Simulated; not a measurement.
According to plane-wave PAW PBE, Sn in the β-Sn type structure (I4_1/amd) relaxes to a = 5.925 Å, c = 3.237 Å.

Electronic character: metallic (no gap). Gap from PBE with spin–orbit coupling: none (metallic).

An equation-of-state fit gives a bulk modulus of 47.3 GPa.

Measured, for comparison: B₀ (GPa) 57.0 [temperature not stated; as given in Tao Chen, Fengbo Yuan, Jianchuan Liu et al., Physical Review Materials (2023), arXiv:2209.05059] against 47.3. The calculation is for a static lattice.

The PBE relaxation kept the symmetry of its start. Axis ratios of metals converge slowly with the k-mesh, so a and c are less sure than the volume. Spin–orbit coupling is left out wherever it is not named.

Potentials: the earlier of the program's two PAW sets.
